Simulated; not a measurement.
# SiPH3+ (doublet): from Hartree-Fock to the top rungs, cc-pVTZ, part 2 of 2

Gaussian basis; cc-pVTZ, core rule «outside noble gas», up to 10 orbitals frozen. The steps go on from the part before.

## Step 6: CCSDT(Q) on ROHF

Contents of in.yaml:

```yaml
crystal:
  periodic: [false, false, false]
  atoms:
    - {symbol: Si, position_ang: [-1.095022, -0.008048, 0.002339]}
    - {symbol: P, position_ang: [1.149978, 0.008452, -0.002457]}
    - {symbol: H, position_ang: [-1.619119, 1.385319, 0.005761]}
    - {symbol: H, position_ang: [-1.601124, -0.712390, 1.212266]}
    - {symbol: H, position_ang: [-1.606323, -0.708402, -1.207717]}
basis:
  gaussian: {orbitals: cc-pVTZ}
total_charge: 1
magnetization: {spin_polarized: false, initial_magnetization: 1}
correlation: {method: ccsdt_q, electrons: outside_noble_gas}
```

On the command line:

```bash
> dft run in.yaml --threads 2 --pin off --events-out ev --progress --plain --max-ram 24576MiB --backend cuda --devices 0, --max-vram 18GiB
```

Output:

```text
Functional definition: HF
  name "HF"
  cite "Fock, Z. Phys. 61, 126 (1930) doi:10.1007/BF01340294"
  parent pbe
  exchange = exact_x
  correlation = 0
1358 factors; integrals over basis functions are off by at most 2.3e-7 eV
mean field evaluation 1: about -17170.7712 eV, gradient 1.5e1 eV
mean field evaluation 2: about -17170.7782 eV, gradient 1.5e1 eV
mean field evaluation 4: about -17172.2606 eV, gradient 2.0e0 eV
mean field evaluation 8: about -17172.2980 eV, gradient 1.5e-1 eV
mean field evaluation 16: about -17172.2865 eV, gradient 4.5e-1 eV
mean field evaluation 32: about -17172.2983 eV, gradient 1.5e-6 eV
mean field evaluation 64: about -17172.2983 eV, gradient 4.8e-5 eV
mean field evaluation 96: about -17172.2983 eV, gradient 1.6e-2 eV
mean field evaluation 128: about -17169.9814 eV, gradient 2.5e-4 eV
mean field evaluation 160: about -17169.9917 eV, gradient 4.2e-1 eV
mean field evaluation 192: about -17169.9814 eV, gradient 7.9e-4 eV
mean field -17172.29828320 eV, -631.0703221059 hartree, gradient 9.1e-6 eV, S^2 0.750000; 9 other end points of the search recorded, 0 dependent functions left out
mean field evaluation 224: about -17172.5211 eV, gradient 5.6e-1 eV
mean field evaluation 256: about -17172.6055 eV, gradient 9.4e-2 eV
mean field evaluation 288: about -17172.4424 eV, gradient 2.8e-4 eV
mean field evaluation 320: about -17172.6129 eV, gradient 3.6e-2 eV
mean field evaluation 352: about -17168.3141 eV, gradient 6.9e0 eV
mean field evaluation 384: about -17172.0900 eV, gradient 3.5e0 eV
mean field evaluation 416: about -17172.1402 eV, gradient 6.2e0 eV
mean field evaluation 448: about -17172.5889 eV, gradient 1.1e0 eV
determinant -17172.29828320 eV, -631.0703221059 hartree, with singles and doubles -17179.62025716 eV, -631.3393996857 hartree
determinant -17172.29825644 eV, -631.0703211223 hartree, with singles and doubles -17179.62028594 eV, -631.3394007435 hartree
determinant -17169.98141335 eV, -630.9851787093 hartree, with singles and doubles -17177.46334122 eV, -631.2601344869 hartree
determinant -17169.98138607 eV, -630.9851777066 hartree, with singles and doubles -17177.46270688 eV, -631.2601111755 hartree
determinant -17172.29828320 eV, -631.0703221059 hartree, with singles and doubles -17179.47078862 eV, -631.3339068183 hartree
determinant -17172.29825644 eV, -631.0703211223 hartree, with singles and doubles -17179.47080015 eV, -631.3339072421 hartree
unrestricted determinant -17172.61312068 eV, -631.0818921697 hartree, S^2 1.2970
10 core orbitals not correlated: weight in the atoms' cores, before any rotation towards them, 1.000 or more for the frozen orbitals, at most 0.000 for the correlated occupied ones
reference -17172.29828320 eV, -631.0703221059 hartree; 6, 5 occupied and 94, 95 virtual orbitals, 1358 factors
second order -5.81504202 eV of doubles, -0.08402344 eV of singles
cycle   1  -6.77267683 eV  change   -8.7e-1 eV  update   9.4e-2
cycle   2  -7.29122278 eV  change   -5.2e-1 eV  update   4.4e-2
cycle   3  -7.48249720 eV  change   -1.9e-1 eV  update   3.2e-2
cycle   4  -7.47442872 eV  change    8.1e-3 eV  update   1.5e-2
cycle   5  -7.47702675 eV  change   -2.6e-3 eV  update   1.1e-2
cycle   6  -7.48878164 eV  change   -1.2e-2 eV  update   4.7e-3
cycle   7  -7.48671870 eV  change    2.1e-3 eV  update   2.4e-3
cycle   8  -7.48569968 eV  change    1.0e-3 eV  update   1.0e-3
cycle   9  -7.48720377 eV  change   -1.5e-3 eV  update   6.4e-4
cycle  10  -7.48723073 eV  change   -2.7e-5 eV  update   4.1e-4
cycle  11  -7.48707103 eV  change    1.6e-4 eV  update   2.8e-4
cycle  12  -7.48700332 eV  change    6.8e-5 eV  update   1.8e-4
cycle  13  -7.48697232 eV  change    3.1e-5 eV  update   1.0e-4
cycle  14  -7.48706860 eV  change   -9.6e-5 eV  update   7.6e-5
cycle  15  -7.48713763 eV  change   -6.9e-5 eV  update   5.0e-5
cycle  16  -7.48715245 eV  change   -1.5e-5 eV  update   3.5e-5
cycle  17  -7.48711495 eV  change    3.7e-5 eV  update   2.4e-5
cycle  18  -7.48709292 eV  change    2.2e-5 eV  update   1.5e-5
cycle  19  -7.48708662 eV  change    6.3e-6 eV  update   1.0e-5
cycle  20  -7.48709684 eV  change   -1.0e-5 eV  update   7.0e-6
cycle  21  -7.48710583 eV  change   -9.0e-6 eV  update   4.7e-6
cycle  22  -7.48710763 eV  change   -1.8e-6 eV  update   2.7e-6
cycle  23  -7.48710665 eV  change    9.8e-7 eV  update   1.7e-6
cycle  24  -7.48710509 eV  change    1.6e-6 eV  update   1.2e-6
cycle  25  -7.48710463 eV  change    4.6e-7 eV  update   8.3e-7
perturbative correction -0.01232565 eV, -0.0004529593 hartree
Total energy: -17179.79771348 eV, -631.3459210854 hartree
```

It took 55 s on 1 × H100 (card shared with other runs) with 2 threads of AMD EPYC 7R13, shared host; peak host memory 1.2 GiB.

From the report: correlation -7.4994 eV; T1 0.031; largest double amplitude 0.09.

## Step 7: CCSDT(Q) on UHF

in.yaml: that of step 6 with these lines changed.

```diff
@@ -11,3 +11,3 @@
 total_charge: 1
-magnetization: {spin_polarized: false, initial_magnetization: 1}
+magnetization: {spin_polarized: true, initial_magnetization: 1}
 correlation: {method: ccsdt_q, electrons: outside_noble_gas}
```

Same command.

Output:

```text
Functional definition: HF
  name "HF"
  cite "Fock, Z. Phys. 61, 126 (1930) doi:10.1007/BF01340294"
  parent pbe
  exchange = exact_x
  correlation = 0
1358 factors; integrals over basis functions are off by at most 2.3e-7 eV
mean field evaluation 1: about -17170.8067 eV, gradient 1.1e1 eV
mean field evaluation 2: about -17170.8138 eV, gradient 1.1e1 eV
mean field evaluation 4: about -17172.3899 eV, gradient 1.6e0 eV
mean field evaluation 8: about -17172.4424 eV, gradient 8.6e-4 eV
mean field evaluation 16: about -17172.6055 eV, gradient 9.4e-2 eV
mean field evaluation 32: about -17172.1786 eV, gradient 4.2e0 eV
mean field evaluation 64: about -17172.6131 eV, gradient 4.5e-6 eV
mean field evaluation 96: about -17169.3673 eV, gradient 9.8e-1 eV
mean field evaluation 128: about -17172.3268 eV, gradient 3.1e0 eV
mean field evaluation 160: about -17161.2610 eV, gradient 2.2e1 eV
mean field evaluation 192: about -17172.6115 eV, gradient 1.0e-1 eV
mean field evaluation 224: about -17169.4500 eV, gradient 9.8e-1 eV
mean field evaluation 256: about -17172.6125 eV, gradient 1.8e-1 eV
mean field evaluation 288: about -17172.6131 eV, gradient 5.8e-3 eV
mean field evaluation 320: about -17171.7338 eV, gradient 2.5e-5 eV
mean field evaluation 352: about -17168.3925 eV, gradient 1.4e1 eV
mean field evaluation 384: about -17172.0912 eV, gradient 2.6e0 eV
mean field evaluation 416: about -17172.6131 eV, gradient 2.1e-2 eV
mean field evaluation 448: about -17169.6777 eV, gradient 1.0e1 eV
mean field evaluation 480: about -17171.7338 eV, gradient 3.4e-3 eV
mean field evaluation 512: about -17171.5525 eV, gradient 2.5e0 eV
mean field evaluation 544: about -17171.8421 eV, gradient 9.7e-1 eV
mean field evaluation 576: about -17168.3625 eV, gradient 8.2e0 eV
mean field evaluation 608: about -17170.1640 eV, gradient 6.7e-3 eV
mean field evaluation 640: about -17172.4400 eV, gradient 4.2e-1 eV
mean field evaluation 672: about -17171.7344 eV, gradient 9.4e-2 eV
mean field evaluation 704: about -17170.1640 eV, gradient 1.3e-2 eV
mean field evaluation 736: about -17169.3250 eV, gradient 3.4e-2 eV
mean field evaluation 768: about -17169.3806 eV, gradient 4.3e-4 eV
mean field evaluation 800: about -17172.4424 eV, gradient 1.7e-3 eV
mean field evaluation 832: about -17171.7342 eV, gradient 9.5e-2 eV
mean field evaluation 864: about -17170.1640 eV, gradient 1.4e-2 eV
mean field evaluation 896: about -17170.8442 eV, gradient 2.3e0 eV
mean field evaluation 928: about -17169.5946 eV, gradient 2.1e0 eV
mean field evaluation 960: about -17172.4424 eV, gradient 7.7e-3 eV
mean field evaluation 992: about -17171.8111 eV, gradient 5.8e-4 eV
mean field evaluation 1024: about -17169.9015 eV, gradient 3.0e0 eV
mean field evaluation 1056: about -17170.3661 eV, gradient 2.3e0 eV
mean field evaluation 1088: about -17163.4486 eV, gradient 1.6e1 eV
mean field evaluation 1120: about -17171.7286 eV, gradient 2.5e-1 eV
mean field evaluation 1152: about -17172.5983 eV, gradient 2.7e-1 eV
mean field evaluation 1184: about -17172.4424 eV, gradient 1.2e-2 eV
mean field evaluation 1216: about -17169.4234 eV, gradient 9.2e0 eV
mean field evaluation 1248: about -17165.8040 eV, gradient 8.5e0 eV
mean field evaluation 1280: about -17169.6184 eV, gradient 5.6e0 eV
mean field evaluation 1312: about -17170.1292 eV, gradient 3.3e0 eV
mean field evaluation 1344: about -17170.1555 eV, gradient 3.3e-1 eV
mean field evaluation 1376: about -17172.5909 eV, gradient 2.5e-1 eV
mean field evaluation 1408: about -17172.4384 eV, gradient 3.1e-1 eV
mean field evaluation 1440: about -17171.4124 eV, gradient 3.5e0 eV
mean field evaluation 1472: about -17171.7336 eV, gradient 5.1e-3 eV
mean field evaluation 1504: about -17171.9563 eV, gradient 2.2e0 eV
mean field evaluation 1536: about -17170.4540 eV, gradient 3.3e0 eV
mean field evaluation 1568: about -17170.1640 eV, gradient 9.9e-3 eV
mean field evaluation 1600: about -17169.3806 eV, gradient 1.7e-2 eV
mean field evaluation 1632: about -17170.1638 eV, gradient 6.1e-2 eV
mean field evaluation 1664: about -17172.4424 eV, gradient 3.7e-2 eV
mean field evaluation 1696: about -17171.7336 eV, gradient 6.2e-4 eV
mean field evaluation 1728: about -17169.6833 eV, gradient 6.7e0 eV
mean field evaluation 1760: about -17169.0467 eV, gradient 2.4e-3 eV
mean field evaluation 1792: about -17169.5460 eV, gradient 7.6e0 eV
mean field evaluation 1824: about -17172.2235 eV, gradient 5.0e0 eV
mean field evaluation 1856: about -17172.4424 eV, gradient 2.6e-4 eV
mean field evaluation 1888: about -17171.7338 eV, gradient 9.9e-4 eV
mean field evaluation 1920: about -17171.8111 eV, gradient 1.6e-2 eV
mean field evaluation 1952: about -17171.2954 eV, gradient 2.7e0 eV
mean field evaluation 1984: about -17167.7131 eV, gradient 6.5e-1 eV
mean field evaluation 2016: about -17167.5145 eV, gradient 3.4e0 eV
mean field evaluation 2048: about -17169.5088 eV, gradient 1.1e0 eV
mean field evaluation 2080: about -17170.1548 eV, gradient 9.5e-2 eV
mean field -17172.61312068 eV, -631.0818921697 hartree, gradient 2.6e-6 eV, S^2 1.296984; 31 other end points of the search recorded, 0 dependent functions left out
determinant -17172.61312068 eV, -631.0818921697 hartree, with singles and doubles -17179.50985774 eV, -631.3353425819 hartree
determinant -17172.59816017 eV, -631.0813423811 hartree, with singles and doubles -17179.50395870 eV, -631.3351257961 hartree
determinant -17172.44242610 eV, -631.0756192595 hartree, with singles and doubles -17179.62297511 eV, -631.3394995687 hartree
determinant -17172.44235881 eV, -631.0756167868 hartree, with singles and doubles -17179.62279146 eV, -631.3394928197 hartree
determinant -17171.81107796 eV, -631.0524176434 hartree, with singles and doubles -17178.49274301 eV, -631.2979643051 hartree
determinant -17171.73378552 eV, -631.0495771988 hartree, with singles and doubles -17178.48498559 eV, -631.2976792252 hartree
determinant -17171.73356380 eV, -631.0495690507 hartree, with singles and doubles -17178.48493752 eV, -631.2976774586 hartree
determinant -17170.16402053 eV, -630.9918893993 hartree, with singles and doubles -17177.46577407 eV, -631.2602238928 hartree
determinant -17170.16399474 eV, -630.9918884517 hartree, with singles and doubles -17177.46505839 eV, -631.2601975919 hartree
determinant -17169.38060468 eV, -630.9630993977 hartree, with singles and doubles -17176.18098995 eV, -631.2130089469 hartree
determinant -17169.32496859 eV, -630.9610548091 hartree, with singles and doubles -17176.13056021 eV, -631.2111556881 hartree
determinant -17172.61312068 eV, -631.0818921697 hartree, with singles and doubles -17179.44866573 eV, -631.3330938171 hartree
determinant -17172.59816017 eV, -631.0813423811 hartree, with singles and doubles -17179.44635876 eV, -631.3330090374 hartree
determinant -17172.44242610 eV, -631.0756192595 hartree, with singles and doubles -17179.47597172 eV, -631.3340972938 hartree
determinant -17172.44235881 eV, -631.0756167868 hartree, with singles and doubles -17179.47598036 eV, -631.3340976112 hartree
10 core orbitals not correlated: weight in the atoms' cores, before any rotation towards them, 1.000 or more for the frozen orbitals, at most 0.000 for the correlated occupied ones
reference -17172.44235881 eV, -631.0756167868 hartree; 6, 5 occupied and 94, 95 virtual orbitals, 1358 factors
second order -5.73389117 eV of doubles, -0.00000000 eV of singles
cycle   1  -6.61216748 eV  change   -8.8e-1 eV  update   9.5e-2
cycle   2  -7.14566156 eV  change   -5.3e-1 eV  update   4.5e-2
cycle   3  -7.33847372 eV  change   -1.9e-1 eV  update   3.2e-2
cycle   4  -7.33118194 eV  change    7.3e-3 eV  update   1.5e-2
cycle   5  -7.33320671 eV  change   -2.0e-3 eV  update   1.1e-2
cycle   6  -7.34524452 eV  change   -1.2e-2 eV  update   4.9e-3
cycle   7  -7.34359641 eV  change    1.6e-3 eV  update   2.5e-3
cycle   8  -7.34249284 eV  change    1.1e-3 eV  update   1.1e-3
cycle   9  -7.34392881 eV  change   -1.4e-3 eV  update   6.9e-4
cycle  10  -7.34402393 eV  change   -9.5e-5 eV  update   4.7e-4
cycle  11  -7.34383823 eV  change    1.9e-4 eV  update   3.3e-4
cycle  12  -7.34378871 eV  change    5.0e-5 eV  update   2.3e-4
cycle  13  -7.34373325 eV  change    5.5e-5 eV  update   1.4e-4
cycle  14  -7.34384859 eV  change   -1.2e-4 eV  update   1.0e-4
cycle  15  -7.34394743 eV  change   -9.9e-5 eV  update   7.3e-5
cycle  16  -7.34397295 eV  change   -2.6e-5 eV  update   5.4e-5
cycle  17  -7.34392622 eV  change    4.7e-5 eV  update   4.1e-5
cycle  18  -7.34388690 eV  change    3.9e-5 eV  update   3.2e-5
cycle  19  -7.34386977 eV  change    1.7e-5 eV  update   2.6e-5
cycle  20  -7.34388283 eV  change   -1.3e-5 eV  update   2.3e-5
cycle  21  -7.34390598 eV  change   -2.3e-5 eV  update   2.0e-5
cycle  22  -7.34391556 eV  change   -9.6e-6 eV  update   1.7e-5
cycle  23  -7.34391323 eV  change    2.3e-6 eV  update   1.5e-5
cycle  24  -7.34390259 eV  change    1.1e-5 eV  update   1.3e-5
cycle  25  -7.34389501 eV  change    7.6e-6 eV  update   1.0e-5
cycle  26  -7.34389664 eV  change   -1.6e-6 eV  update   8.0e-6
cycle  27  -7.34390142 eV  change   -4.8e-6 eV  update   5.6e-6
cycle  28  -7.34390319 eV  change   -1.8e-6 eV  update   3.9e-6
cycle  29  -7.34390316 eV  change    2.9e-8 eV  update   3.0e-6
cycle  30  -7.34390194 eV  change    1.2e-6 eV  update   2.2e-6
cycle  31  -7.34390151 eV  change    4.3e-7 eV  update   1.6e-6
cycle  32  -7.34390194 eV  change   -4.3e-7 eV  update   1.3e-6
perturbative correction -0.01401856 eV, -0.0005151726 hartree
Total energy: -17179.80027931 eV, -631.3460153778 hartree
```

It took 75 s on 1 × H100 (card shared with other runs) with 2 threads of AMD EPYC 7R13, shared host; peak host memory 1.1 GiB.

From the report: ⟨S²⟩ of the determinant 0.765 (pure doublet: 0.75); correlation -7.3579 eV; T1 0.029; largest double amplitude 0.09.

## Step 8: All levels against the top one

The yardstick is UCCSDT(Q), where the cluster series has nearly closed. Rows without a time come out of other runs: HF, MP2 and CCSD of CCSD(T), CCSDT of CCSDT(Q).

Differences are taken before rounding.

```tsv
method	energy from the lowest ROHF (kcal/mol)	from UCCSDT(Q) (kcal/mol)	time
ROHF	0.00	+173.00	
RMP2	-136.04	+36.97	
UMP2	-135.55	+37.45	
RCCSD	-165.40	+7.60	
UCCSD	-165.52	+7.48	
RCCSD(T)	-171.46	+1.55	21 s
UCCSD(T)	-171.45	+1.55	32 s
BCCD(T)	-171.46	+1.54	18 s
RCCSDT	-172.66	+0.34	
UCCSDT	-172.68	+0.32	
RCCSDT(Q)	-172.94	+0.06	55 s
UCCSDT(Q)	-173.00	0	75 s
```

Among the levels timed on like hardware and quicker than the yardstick, those that no quicker one beats, quickest first: BCCD(T) (18 s, +1.54 kcal/mol); RCCSDT(Q) (55 s, +0.06 kcal/mol).

Left out of the table: UHF (another determinant or state than the rows shown).

## Step 9: Results

What follows sums up all 2 parts.

| quantity | value |
| --- | --- |
| UCCSDT(Q) from the ROHF energy | -7.5020 eV |
| RMP2 from UCCSDT(Q) | +36.97 kcal/mol |
| UMP2 from UCCSDT(Q) | +37.45 kcal/mol |
| RCCSD from UCCSDT(Q) | +7.60 kcal/mol |
| RCCSD(T) from UCCSDT(Q) | +1.55 kcal/mol |
| UCCSD(T) from UCCSDT(Q) | +1.55 kcal/mol |
| RCCSDT(Q) from UCCSDT(Q) | +0.06 kcal/mol |
| levels within 1 kcal/mol (43 meV) | RCCSDT, UCCSDT, RCCSDT(Q) |
| T1 diagnostic | 0.027 |

What this shows: RCCSD(T) misses by +1.55 kcal/mol, 0.9 % of the correlation energy. Coupled cluster took another determinant than the lowest Hartree-Fock one. These misses are within one basis, not against nature; the frozen cores of restricted and unrestricted runs differ, which can shift their rows.

RCCSDT(Q) reaches 0.06 kcal/mol from the reference in 55 s, where UCCSDT(Q) took 75 s; the quickest level in the cost chart, BCCD(T), takes 18 s and misses by 1.54 kcal/mol.
